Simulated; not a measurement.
Task: MgF2 (rutile, P4_2/mnm) is relaxed with plane-wave PAW LDA. What lattice parameters of the conventional cell result?

Result: a = 4.557 Å, c = 3.014 Å.

Task: Give the free coordinates with the occupied sites.

Result: In one choice of origin and axes:

```csv
atom,site,symmetry,x,y,z
Mg,2a,m.mm,0.0000,0.0000,0.0000
F,4f,m.2m,0.3030,0.3030,0.0000
```

Task: Is it a metal or does it have a gap at this level?

Result: A gap of 7.08 eV, direct.

Measured, for comparison: gap (eV) 12.40 [temperature not stated; as given in Andrés Aguado, Andrés Ayuela, José M. López et al., Journal of the Physical Society of Japan (1999), arXiv:cond-mat/9901145] against 7.08. The calculation is for a static lattice.

The LDA relaxation kept the symmetry of its start.

Potentials: the earlier of the program's two PAW sets. The files were generated under PBE; for other functionals the program regenerates the frozen cores, and for LDA and PBEsol the local potential too.
